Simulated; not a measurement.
Ni (fcc (Cu type)): measured values beside static-lattice DFT from the program (plane waves, PAW), each functional on its own relaxed cell.

Basis and source of the measured values:
- a, V: static lattice; 0 K; static lattice: zero-point anharmonic expansion removed; as given in Daniel Mejia-Rodriguez, S. B. Trickey, Physical review. B. (2018), arXiv:1807.09216
- B₀: static lattice; 0 K; 0 K value with the zero-point phonon effect removed; as given in Daniel Mejia-Rodriguez, S. B. Trickey, Physical review. B. (2018), arXiv:1807.09216
- C11, C12, C44: 0 K or low temperature; 0 K; low-temperature values given for 0 K; zero-point effects included; as given in Changle Li, Song Lu, Levente Vitos, Scripta Materialia (2021), arXiv:2102.01972

| quantity | measured | PBE | PBEsol | r²SCAN |
|---|---|---|---|---|
| a (Å) | 3.508 | 3.519 | [?] | 3.480 |
| V (Å³/atom) | 10.79 | 10.89 | [?] | 10.54 |
| B₀ (GPa) | 192 | 199 | [?] | 216 |
| C11 (GPa) | 261 | – | [?] | 308 |
| C12 (GPa) | 151 | – | [?] | 173 |
| C44 (GPa) | 132 | – | [?] | 146 |

Some entries are withheld; supply them.


- a (Å), PBEsol: 3.464
- V (Å³/atom), PBEsol: 10.39
- B₀ (GPa), PBEsol: 231
- C11 (GPa), PBEsol: 318
- C12 (GPa), PBEsol: 185
- C44 (GPa), PBEsol: 151

Errors where the measurement is reduced to the static lattice: a: PBE 0.3 %, PBEsol -1.3 %, r²SCAN -0.8 %; V: PBE 0.9 %, PBEsol -3.7 %, r²SCAN -2.3 %; B₀: PBE 3.4 %, PBEsol 19.9 %, r²SCAN 12.4 %.

Where the basis is not the static lattice, differences also hold thermal and zero-point effects, which the calculations leave out.

Spin orders computed, not proven ground states: Ni, fcc (Cu type) with PBE ferromagnetic; Ni, fcc (Cu type) with PBEsol ferromagnetic; Ni, fcc (Cu type) with r²SCAN ferromagnetic. All cells were relaxed under the symmetry of their starts (and spin orders); stability against distortions was not tested throughout.

Potentials: the earlier of the program's two PAW sets. The files were generated under PBE; for other functionals the program regenerates the frozen cores, and for LDA and PBEsol the local potential too.

The program is a plane-wave DFT code.
